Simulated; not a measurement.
# AlH2+ (triplet): SPW92, PBE, r2SCAN, PBE0 over a scan of the scale of all distances, aug-cc-pVTZ

How well do these functionals follow the top wave-function level for AlH2+ (triplet) over a scan of the scale of all distances?

Method: aug-cc-pVTZ, all electrons in the functionals; program: unnamed code, Gaussian basis.

Plan: SPW92, PBE, r2SCAN, PBE0, at 0.894; 1.000; 1.125; 1.318; 1.511; 1.755; 1.965; 2.414.

14 further runs of the same task are left out: 1 for a known fault of the program, 12 that didn't finish, 1 set aside as unsound or not needed.

## 1. The geometry

The geometry derives from a PBE0/def2-TZVP stationary point (not a proven minimum). All distances are scaled together.

3 atoms, charge 1, spin multiplicity 3.

Atoms are counted from 1 here; the program's logs count them from 0.

Bond lengths: Al1–H2 1.722 Å, Al1–H3 1.722 Å. Angles: H2–Al1–H3 63.0°.

No dispersion term is added.

The geometry shown and the zero of energy belong to the point 1.000. The yardstick, FCI, and other wave-function levels (R restricted, U unrestricted, valence and pair active spaces) come from earlier runs.

## 2. SPW92, 0.894

Input file in.yaml:

```yaml
crystal:
  periodic: [false, false, false]
  atoms:
    - {symbol: Al, position_ang: [0.000000, 0.000000, -0.091273]}
    - {symbol: H, position_ang: [0.000000, 0.804224, 1.221647]}
    - {symbol: H, position_ang: [0.000000, -0.804224, 1.221647]}
basis:
  gaussian: {orbitals: aug-cc-pVTZ}
total_charge: 1
magnetization: {spin_polarized: true, initial_magnetization: 2}
hamiltonian: {xc: {name: SPW92}}
```

Started as:

```console
$ dft run in.yaml --threads 1 --pin off --events-out ev --progress --plain --max-ram 2393MiB
```

Standard output:

```text
Functional definition: SPW92
  name "SPW92"
  cite "Dirac, Proc. Camb. Phil. Soc. 26, 376 (1930) doi:10.1017/S0305004100016108"
  cite "Slater, Phys. Rev. 81, 385 (1951) doi:10.1103/PhysRev.81.385"
  cite "Perdew & Wang, Phys. Rev. B 45, 13244 (1992) doi:10.1103/PhysRevB.45.13244"
  exchange = slater_x
  correlation = pw_c
480 factors; their error is unknown
mean field evaluation 1: about -6586.6242 eV, gradient 1.2e1 eV
mean field evaluation 2: about -6587.0115 eV, gradient 9.1e0 eV
mean field evaluation 4: about -6587.9488 eV, gradient 3.6e-1 eV
mean field evaluation 8: about -6587.9404 eV, gradient 5.7e-4 eV
mean field -6587.94044830 eV, -242.1023460085 hartree, gradient 1.9e-5 eV, S^2 2.001875; 0 other end points of the search recorded, 0 dependent functions left out
reference -6587.94047453 eV, -242.1023469725 hartree; 8, 6 occupied and 88, 90 virtual orbitals, 480 factors
Total energy: -6587.94047453 eV, -242.1023469725 hartree
```

It took 2.2 s on 1 thread of Intel Xeon at 2.50GHz, shared host.

From the report: ⟨S²⟩ of the determinant 2.002 (pure triplet: 2.00).

## 3. SPW92, 1.000

Input file in.yaml:

```yaml
crystal:
  periodic: [false, false, false]
  atoms:
    - {symbol: Al, position_ang: [0.000000, 0.000000, -0.102095]}
    - {symbol: H, position_ang: [0.000000, 0.899579, 1.366496]}
    - {symbol: H, position_ang: [0.000000, -0.899579, 1.366496]}
basis:
  gaussian: {orbitals: aug-cc-pVTZ}
total_charge: 1
magnetization: {spin_polarized: true, initial_magnetization: 2}
hamiltonian: {xc: {name: SPW92}}
```

The command is unchanged.

Standard output (excerpt; [...] marks lines left out):

```text
Functional definition: SPW92
  name "SPW92"
  cite "Dirac, Proc. Camb. Phil. Soc. 26, 376 (1930) doi:10.1017/S0305004100016108"
  cite "Slater, Phys. Rev. 81, 385 (1951) doi:10.1103/PhysRev.81.385"
  cite "Perdew & Wang, Phys. Rev. B 45, 13244 (1992) doi:10.1103/PhysRevB.45.13244"
[...]
480 factors; their error is unknown
[...]
mean field -6588.27133381 eV, -242.1145058267 hartree, gradient 1.7e-5 eV, S^2 2.002977; 0 other end points of the search recorded, 0 dependent functions left out
reference -6588.27136104 eV, -242.1145068274 hartree; 8, 6 occupied and 88, 90 virtual orbitals, 480 factors
Total energy: -6588.27136104 eV, -242.1145068274 hartree
```

Run time: 3.4 s. Hardware: 1 thread of Intel Xeon at 2.50GHz, shared host.

From the report: ⟨S²⟩ of the determinant 2.003 (pure triplet: 2.00).

## 4. SPW92, 1.125

Input file in.yaml:

```yaml
crystal:
  periodic: [false, false, false]
  atoms:
    - {symbol: Al, position_ang: [0.000000, 0.000000, -0.114857]}
    - {symbol: H, position_ang: [0.000000, 1.012026, 1.537308]}
    - {symbol: H, position_ang: [0.000000, -1.012026, 1.537308]}
basis:
  gaussian: {orbitals: aug-cc-pVTZ}
total_charge: 1
magnetization: {spin_polarized: true, initial_magnetization: 2}
hamiltonian: {xc: {name: SPW92}}
```

The command is unchanged.

Standard output (excerpt; [...] marks lines left out):

```text
Functional definition: SPW92
  name "SPW92"
  cite "Dirac, Proc. Camb. Phil. Soc. 26, 376 (1930) doi:10.1017/S0305004100016108"
  cite "Slater, Phys. Rev. 81, 385 (1951) doi:10.1103/PhysRev.81.385"
  cite "Perdew & Wang, Phys. Rev. B 45, 13244 (1992) doi:10.1103/PhysRevB.45.13244"
[...]
480 factors; their error is unknown
[...]
mean field -6588.07676872 eV, -242.1073556916 hartree, gradient 7.4e-6 eV, S^2 2.005316; 0 other end points of the search recorded, 0 dependent functions left out
reference -6588.07679789 eV, -242.1073567637 hartree; 8, 6 occupied and 88, 90 virtual orbitals, 480 factors
Total energy: -6588.07679789 eV, -242.1073567637 hartree
```

Run time: 2.6 s. Hardware: 1 thread of Intel Xeon at 2.50GHz, shared host.

From the report: ⟨S²⟩ of the determinant 2.005 (pure triplet: 2.00).

From 1.000: +4.5 kcal/mol.

## 5. SPW92, 1.318

Input file in.yaml:

```yaml
crystal:
  periodic: [false, false, false]
  atoms:
    - {symbol: Al, position_ang: [0.000000, 0.000000, -0.134562]}
    - {symbol: H, position_ang: [0.000000, 1.185645, 1.801041]}
    - {symbol: H, position_ang: [0.000000, -1.185645, 1.801041]}
basis:
  gaussian: {orbitals: aug-cc-pVTZ}
total_charge: 1
magnetization: {spin_polarized: true, initial_magnetization: 2}
hamiltonian: {xc: {name: SPW92}}
```

Launched as before.

Standard output (excerpt; [...] marks lines left out):

```text
Functional definition: SPW92
  name "SPW92"
  cite "Dirac, Proc. Camb. Phil. Soc. 26, 376 (1930) doi:10.1017/S0305004100016108"
  cite "Slater, Phys. Rev. 81, 385 (1951) doi:10.1103/PhysRev.81.385"
  cite "Perdew & Wang, Phys. Rev. B 45, 13244 (1992) doi:10.1103/PhysRevB.45.13244"
[...]
480 factors; their error is unknown
[...]
mean field -6587.48951602 eV, -242.0857745531 hartree, gradient 3.1e-5 eV, S^2 2.008289; 0 other end points of the search recorded, 0 dependent functions left out
reference -6587.48954863 eV, -242.0857757514 hartree; 8, 6 occupied and 88, 90 virtual orbitals, 480 factors
Total energy: -6587.48954863 eV, -242.0857757514 hartree
```

Wall time 1.8 s (1 thread of Intel Xeon at 2.50GHz, shared host).

From the report: ⟨S²⟩ of the determinant 2.008 (pure triplet: 2.00).

From 1.000: +18.0 kcal/mol.

## 6. SPW92, 1.511

Input file in.yaml:

```yaml
crystal:
  periodic: [false, false, false]
  atoms:
    - {symbol: Al, position_ang: [0.000000, 0.000000, -0.154266]}
    - {symbol: H, position_ang: [0.000000, 1.359264, 2.064775]}
    - {symbol: H, position_ang: [0.000000, -1.359264, 2.064775]}
basis:
  gaussian: {orbitals: aug-cc-pVTZ}
total_charge: 1
magnetization: {spin_polarized: true, initial_magnetization: 2}
hamiltonian: {xc: {name: SPW92}}
```

The command is unchanged.

Standard output (excerpt; [...] marks lines left out):

```text
Functional definition: SPW92
  name "SPW92"
  cite "Dirac, Proc. Camb. Phil. Soc. 26, 376 (1930) doi:10.1017/S0305004100016108"
  cite "Slater, Phys. Rev. 81, 385 (1951) doi:10.1103/PhysRev.81.385"
  cite "Perdew & Wang, Phys. Rev. B 45, 13244 (1992) doi:10.1103/PhysRevB.45.13244"
[...]
480 factors; their error is unknown
[...]
mean field -6587.06548554 eV, -242.0701917201 hartree, gradient 5.6e-5 eV, S^2 2.004922; 0 other end points of the search recorded, 0 dependent functions left out
reference -6587.06552103 eV, -242.0701930245 hartree; 8, 6 occupied and 88, 90 virtual orbitals, 480 factors
Total energy: -6587.06552103 eV, -242.0701930245 hartree
```

Run time: 2.2 s. Hardware: 1 thread of Intel Xeon at 2.50GHz, shared host.

From the report: ⟨S²⟩ of the determinant 2.005 (pure triplet: 2.00).

From 1.000: +27.8 kcal/mol.

## 7. SPW92, 1.755

Input file in.yaml:

```yaml
crystal:
  periodic: [false, false, false]
  atoms:
    - {symbol: Al, position_ang: [0.000000, 0.000000, -0.179177]}
    - {symbol: H, position_ang: [0.000000, 1.578761, 2.398200]}
    - {symbol: H, position_ang: [0.000000, -1.578761, 2.398200]}
basis:
  gaussian: {orbitals: aug-cc-pVTZ}
total_charge: 1
magnetization: {spin_polarized: true, initial_magnetization: 2}
hamiltonian: {xc: {name: SPW92}}
```

Launched as before.

Standard output (excerpt; [...] marks lines left out):

```text
Functional definition: SPW92
  name "SPW92"
  cite "Dirac, Proc. Camb. Phil. Soc. 26, 376 (1930) doi:10.1017/S0305004100016108"
  cite "Slater, Phys. Rev. 81, 385 (1951) doi:10.1103/PhysRev.81.385"
  cite "Perdew & Wang, Phys. Rev. B 45, 13244 (1992) doi:10.1103/PhysRevB.45.13244"
[...]
480 factors; their error is unknown
[...]
mean field -6586.77429649 eV, -242.0594907201 hartree, gradient 5.4e-5 eV, S^2 2.000978; 0 other end points of the search recorded, 0 dependent functions left out
reference -6586.77433474 eV, -242.0594921258 hartree; 8, 6 occupied and 88, 90 virtual orbitals, 480 factors
Total energy: -6586.77433474 eV, -242.0594921258 hartree
```

It took 1.9 s on 1 thread of Intel Xeon at 2.50GHz, shared host.

From the report: ⟨S²⟩ of the determinant 2.001 (pure triplet: 2.00).

From 1.000: +34.5 kcal/mol.

## 8. SPW92, 1.965

Input file in.yaml:

```yaml
crystal:
  periodic: [false, false, false]
  atoms:
    - {symbol: Al, position_ang: [0.000000, 0.000000, -0.200617]}
    - {symbol: H, position_ang: [0.000000, 1.767673, 2.685164]}
    - {symbol: H, position_ang: [0.000000, -1.767673, 2.685164]}
basis:
  gaussian: {orbitals: aug-cc-pVTZ}
total_charge: 1
magnetization: {spin_polarized: true, initial_magnetization: 2}
hamiltonian: {xc: {name: SPW92}}
```

Launched as before.

Standard output (excerpt; [...] marks lines left out):

```text
Functional definition: SPW92
  name "SPW92"
  cite "Dirac, Proc. Camb. Phil. Soc. 26, 376 (1930) doi:10.1017/S0305004100016108"
  cite "Slater, Phys. Rev. 81, 385 (1951) doi:10.1103/PhysRev.81.385"
  cite "Perdew & Wang, Phys. Rev. B 45, 13244 (1992) doi:10.1103/PhysRevB.45.13244"
[...]
480 factors; their error is unknown
[...]
mean field -6586.62134874 eV, -242.0538699938 hartree, gradient 2.1e-5 eV, S^2 2.000186; 0 other end points of the search recorded, 0 dependent functions left out
reference -6586.62139014 eV, -242.0538715154 hartree; 8, 6 occupied and 88, 90 virtual orbitals, 480 factors
Total energy: -6586.62139014 eV, -242.0538715154 hartree
```

Wall time 2.5 s (1 thread of Intel Xeon at 2.50GHz, shared host).

From the report: ⟨S²⟩ of the determinant 2.000 (pure triplet: 2.00).

From 1.000: +38.0 kcal/mol.

## 9. SPW92, 2.414

Input file in.yaml:

```yaml
crystal:
  periodic: [false, false, false]
  atoms:
    - {symbol: Al, position_ang: [0.000000, 0.000000, -0.246458]}
    - {symbol: H, position_ang: [0.000000, 2.171584, 3.298720]}
    - {symbol: H, position_ang: [0.000000, -2.171584, 3.298720]}
basis:
  gaussian: {orbitals: aug-cc-pVTZ}
total_charge: 1
magnetization: {spin_polarized: true, initial_magnetization: 2}
hamiltonian: {xc: {name: SPW92}}
```

Launched as before.

Standard output (excerpt; [...] marks lines left out):

```text
Functional definition: SPW92
  name "SPW92"
  cite "Dirac, Proc. Camb. Phil. Soc. 26, 376 (1930) doi:10.1017/S0305004100016108"
  cite "Slater, Phys. Rev. 81, 385 (1951) doi:10.1103/PhysRev.81.385"
  cite "Perdew & Wang, Phys. Rev. B 45, 13244 (1992) doi:10.1103/PhysRevB.45.13244"
[...]
480 factors; their error is unknown
[...]
mean field -6586.43856629 eV, -242.0471528629 hartree, gradient 1.8e-5 eV, S^2 2.000012; 0 other end points of the search recorded, 0 dependent functions left out
reference -6586.43862096 eV, -242.0471548718 hartree; 8, 6 occupied and 88, 90 virtual orbitals, 480 factors
Total energy: -6586.43862096 eV, -242.0471548718 hartree
```

Run time: 2 s. Hardware: 1 thread of Intel Xeon at 2.50GHz, shared host.

From the report: ⟨S²⟩ of the determinant 2.000 (pure triplet: 2.00).

From 1.000: +42.3 kcal/mol.

## 10. PBE, 0.894

Input file in.yaml:

```yaml
crystal:
  periodic: [false, false, false]
  atoms:
    - {symbol: Al, position_ang: [0.000000, 0.000000, -0.091273]}
    - {symbol: H, position_ang: [0.000000, 0.804224, 1.221647]}
    - {symbol: H, position_ang: [0.000000, -0.804224, 1.221647]}
basis:
  gaussian: {orbitals: aug-cc-pVTZ}
total_charge: 1
magnetization: {spin_polarized: true, initial_magnetization: 2}
hamiltonian: {xc: {name: PBE}}
output: {orbitals: {seedname: orbitals}}
```

The command is unchanged.

Standard output (excerpt; [...] marks lines left out):

```text
Functional definition: PBE
  name "PBE"
  cite "Perdew, Burke & Ernzerhof, Phys. Rev. Lett. 77, 3865 (1996) doi:10.1103/PhysRevLett.77.3865"
  parent pbe
[...]
480 factors; their error is unknown
[...]
mean field -6613.62106576 eV, -243.0460912933 hartree, gradient 1.2e-5 eV, S^2 2.003708; 0 other end points of the search recorded, 0 dependent functions left out
reference -6613.62109755 eV, -243.0460924614 hartree; 8, 6 occupied and 88, 90 virtual orbitals, 480 factors
Total energy: -6613.62109755 eV, -243.0460924614 hartree
```

It took 4.7 s on 1 thread of Intel Xeon at 2.50GHz, shared host.

From the report: ⟨S²⟩ of the determinant 2.004 (pure triplet: 2.00).

## 11. PBE, 1.000

Input file in.yaml:

```yaml
crystal:
  periodic: [false, false, false]
  atoms:
    - {symbol: Al, position_ang: [0.000000, 0.000000, -0.102095]}
    - {symbol: H, position_ang: [0.000000, 0.899579, 1.366496]}
    - {symbol: H, position_ang: [0.000000, -0.899579, 1.366496]}
basis:
  gaussian: {orbitals: aug-cc-pVTZ}
total_charge: 1
magnetization: {spin_polarized: true, initial_magnetization: 2}
hamiltonian: {xc: {name: PBE}}
output: {orbitals: {seedname: orbitals}}
```

Launched as before.

Standard output (excerpt; [...] marks lines left out):

```text
Functional definition: PBE
  name "PBE"
  cite "Perdew, Burke & Ernzerhof, Phys. Rev. Lett. 77, 3865 (1996) doi:10.1103/PhysRevLett.77.3865"
  parent pbe
[...]
480 factors; their error is unknown
[...]
mean field -6613.96829102 eV, -243.0588515862 hartree, gradient 6.8e-5 eV, S^2 2.006239; 0 other end points of the search recorded, 0 dependent functions left out
reference -6613.96832382 eV, -243.0588527917 hartree; 8, 6 occupied and 88, 90 virtual orbitals, 480 factors
Total energy: -6613.96832382 eV, -243.0588527917 hartree
```

Wall time 3.7 s (1 thread of Intel Xeon at 2.50GHz, shared host).

From the report: ⟨S²⟩ of the determinant 2.006 (pure triplet: 2.00).

## 12. PBE, 1.125

Input file in.yaml:

```yaml
crystal:
  periodic: [false, false, false]
  atoms:
    - {symbol: Al, position_ang: [0.000000, 0.000000, -0.114857]}
    - {symbol: H, position_ang: [0.000000, 1.012026, 1.537308]}
    - {symbol: H, position_ang: [0.000000, -1.012026, 1.537308]}
basis:
  gaussian: {orbitals: aug-cc-pVTZ}
total_charge: 1
magnetization: {spin_polarized: true, initial_magnetization: 2}
hamiltonian: {xc: {name: PBE}}
output: {orbitals: {seedname: orbitals}}
```

Launched as before.

Standard output (excerpt; [...] marks lines left out):

```text
Functional definition: PBE
  name "PBE"
  cite "Perdew, Burke & Ernzerhof, Phys. Rev. Lett. 77, 3865 (1996) doi:10.1103/PhysRevLett.77.3865"
  parent pbe
[...]
480 factors; their error is unknown
[...]
mean field -6613.79967940 eV, -243.0526552234 hartree, gradient 1.3e-5 eV, S^2 2.011993; 0 other end points of the search recorded, 0 dependent functions left out
reference -6613.79971424 eV, -243.0526565037 hartree; 8, 6 occupied and 88, 90 virtual orbitals, 480 factors
Total energy: -6613.79971424 eV, -243.0526565037 hartree
```

Run time: 6 s. Hardware: 1 thread of Intel Xeon at 2.50GHz, shared host.

From the report: ⟨S²⟩ of the determinant 2.012 (pure triplet: 2.00).

From 1.000: +3.9 kcal/mol.

## 13. PBE, 1.318

Input file in.yaml:

```yaml
crystal:
  periodic: [false, false, false]
  atoms:
    - {symbol: Al, position_ang: [0.000000, 0.000000, -0.134562]}
    - {symbol: H, position_ang: [0.000000, 1.185645, 1.801041]}
    - {symbol: H, position_ang: [0.000000, -1.185645, 1.801041]}
basis:
  gaussian: {orbitals: aug-cc-pVTZ}
total_charge: 1
magnetization: {spin_polarized: true, initial_magnetization: 2}
hamiltonian: {xc: {name: PBE}}
output: {orbitals: {seedname: orbitals}}
```

The command is unchanged.

Standard output (excerpt; [...] marks lines left out):

```text
Functional definition: PBE
  name "PBE"
  cite "Perdew, Burke & Ernzerhof, Phys. Rev. Lett. 77, 3865 (1996) doi:10.1103/PhysRevLett.77.3865"
  parent pbe
[...]
480 factors; their error is unknown
[...]
mean field -6613.28988768 eV, -243.0339207234 hartree, gradient 1.7e-5 eV, S^2 2.020765; 0 other end points of the search recorded, 0 dependent functions left out
reference -6613.28992653 eV, -243.0339221511 hartree; 8, 6 occupied and 88, 90 virtual orbitals, 480 factors
Total energy: -6613.28992653 eV, -243.0339221511 hartree
```

It took 4 s on 1 thread of Intel Xeon at 2.50GHz, shared host.

From the report: ⟨S²⟩ of the determinant 2.021 (pure triplet: 2.00).

From 1.000: +15.6 kcal/mol.

## 14. PBE, 1.511

Input file in.yaml:

```yaml
crystal:
  periodic: [false, false, false]
  atoms:
    - {symbol: Al, position_ang: [0.000000, 0.000000, -0.154266]}
    - {symbol: H, position_ang: [0.000000, 1.359264, 2.064775]}
    - {symbol: H, position_ang: [0.000000, -1.359264, 2.064775]}
basis:
  gaussian: {orbitals: aug-cc-pVTZ}
total_charge: 1
magnetization: {spin_polarized: true, initial_magnetization: 2}
hamiltonian: {xc: {name: PBE}}
output: {orbitals: {seedname: orbitals}}
```

Launched as before.

Standard output (excerpt; [...] marks lines left out):

```text
Functional definition: PBE
  name "PBE"
  cite "Perdew, Burke & Ernzerhof, Phys. Rev. Lett. 77, 3865 (1996) doi:10.1103/PhysRevLett.77.3865"
  parent pbe
[...]
480 factors; their error is unknown
[...]
mean field -6612.98197308 eV, -243.0226050705 hartree, gradient 4.5e-6 eV, S^2 2.012811; 0 other end points of the search recorded, 0 dependent functions left out
reference -6612.98201620 eV, -243.0226066552 hartree; 8, 6 occupied and 88, 90 virtual orbitals, 480 factors
Total energy: -6612.98201620 eV, -243.0226066552 hartree
```

Run time: 4.1 s. Hardware: 1 thread of Intel Xeon at 2.50GHz, shared host.

From the report: ⟨S²⟩ of the determinant 2.013 (pure triplet: 2.00).

From 1.000: +22.7 kcal/mol.

## 15. PBE, 1.755

Input file in.yaml:

```yaml
crystal:
  periodic: [false, false, false]
  atoms:
    - {symbol: Al, position_ang: [0.000000, 0.000000, -0.179177]}
    - {symbol: H, position_ang: [0.000000, 1.578761, 2.398200]}
    - {symbol: H, position_ang: [0.000000, -1.578761, 2.398200]}
basis:
  gaussian: {orbitals: aug-cc-pVTZ}
total_charge: 1
magnetization: {spin_polarized: true, initial_magnetization: 2}
hamiltonian: {xc: {name: PBE}}
output: {orbitals: {seedname: orbitals}}
```

Same command.

Standard output (excerpt; [...] marks lines left out):

```text
Functional definition: PBE
  name "PBE"
  cite "Perdew, Burke & Ernzerhof, Phys. Rev. Lett. 77, 3865 (1996) doi:10.1103/PhysRevLett.77.3865"
  parent pbe
[...]
480 factors; their error is unknown
[...]
mean field -6612.80452484 eV, -243.0160839679 hartree, gradient 6.7e-5 eV, S^2 2.002801; 0 other end points of the search recorded, 0 dependent functions left out
reference -6612.80457260 eV, -243.0160857230 hartree; 8, 6 occupied and 88, 90 virtual orbitals, 480 factors
Total energy: -6612.80457260 eV, -243.0160857230 hartree
```

Run time: 3.9 s. Hardware: 1 thread of Intel Xeon at 2.50GHz, shared host.

From the report: ⟨S²⟩ of the determinant 2.003 (pure triplet: 2.00).

From 1.000: +26.8 kcal/mol.

## 16. PBE, 1.965

Input file in.yaml:

```yaml
crystal:
  periodic: [false, false, false]
  atoms:
    - {symbol: Al, position_ang: [0.000000, 0.000000, -0.200617]}
    - {symbol: H, position_ang: [0.000000, 1.767673, 2.685164]}
    - {symbol: H, position_ang: [0.000000, -1.767673, 2.685164]}
basis:
  gaussian: {orbitals: aug-cc-pVTZ}
total_charge: 1
magnetization: {spin_polarized: true, initial_magnetization: 2}
hamiltonian: {xc: {name: PBE}}
output: {orbitals: {seedname: orbitals}}
```

Same command.

Standard output (excerpt; [...] marks lines left out):

```text
Functional definition: PBE
  name "PBE"
  cite "Perdew, Burke & Ernzerhof, Phys. Rev. Lett. 77, 3865 (1996) doi:10.1103/PhysRevLett.77.3865"
  parent pbe
[...]
480 factors; their error is unknown
[...]
mean field -6612.71422164 eV, -243.0127653865 hartree, gradient 4.4e-5 eV, S^2 2.000565; 0 other end points of the search recorded, 0 dependent functions left out
reference -6612.71427514 eV, -243.0127673527 hartree; 8, 6 occupied and 88, 90 virtual orbitals, 480 factors
Total energy: -6612.71427514 eV, -243.0127673527 hartree
```

Wall time 3.1 s (1 thread of Intel Xeon at 2.50GHz, shared host).

From the report: ⟨S²⟩ of the determinant 2.001 (pure triplet: 2.00).

From 1.000: +28.9 kcal/mol.

## 17. PBE, 2.414

Input file in.yaml:

```yaml
crystal:
  periodic: [false, false, false]
  atoms:
    - {symbol: Al, position_ang: [0.000000, 0.000000, -0.246458]}
    - {symbol: H, position_ang: [0.000000, 2.171584, 3.298720]}
    - {symbol: H, position_ang: [0.000000, -2.171584, 3.298720]}
basis:
  gaussian: {orbitals: aug-cc-pVTZ}
total_charge: 1
magnetization: {spin_polarized: true, initial_magnetization: 2}
hamiltonian: {xc: {name: PBE}}
output: {orbitals: {seedname: orbitals}}
```

The command is unchanged.

Standard output (excerpt; [...] marks lines left out):

```text
Functional definition: PBE
  name "PBE"
  cite "Perdew, Burke & Ernzerhof, Phys. Rev. Lett. 77, 3865 (1996) doi:10.1103/PhysRevLett.77.3865"
  parent pbe
[...]
480 factors; their error is unknown
[...]
mean field -6612.60966134 eV, -243.0089228665 hartree, gradient 9.1e-6 eV, S^2 2.000016; 0 other end points of the search recorded, 0 dependent functions left out
reference -6612.60973514 eV, -243.0089255785 hartree; 8, 6 occupied and 88, 90 virtual orbitals, 480 factors
Total energy: -6612.60973514 eV, -243.0089255785 hartree
```

It took 3.5 s on 1 thread of Intel Xeon at 2.50GHz, shared host.

From the report: ⟨S²⟩ of the determinant 2.000 (pure triplet: 2.00).

From 1.000: +31.3 kcal/mol.

[end of part 1 of 3]
